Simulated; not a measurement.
Task: BeSe (zinc blende, space group No. 216) is relaxed with plane-wave PAW PBE. What lattice parameters of the conventional cell result?

Result: a = 5.178 Å.

Task: Is it a metal or does it have a gap at this level?

Result: A gap of 2.67 eV, indirect.

Measured, for comparison: gap (eV) 4.00 [temperature not stated; as given in arXiv:1807.05623] against 2.67 (no spin–orbit coupling); a (Å) 5.139 [temperature not stated; as given in Fabio Bernardini, Maria Peressi, Vincenzo Fiorentini, Physical review. B, Condensed matter (2000), arXiv:cond-mat/0007180] against 5.178. The calculation is for a static lattice.

Space group F-43m (zinc blende). The PBE relaxation kept the symmetry of its start. The volume moved by 28 % from the start of the relaxation. Spin–orbit coupling is left out wherever it is not named.

Potentials: the later of the program's two PAW sets.
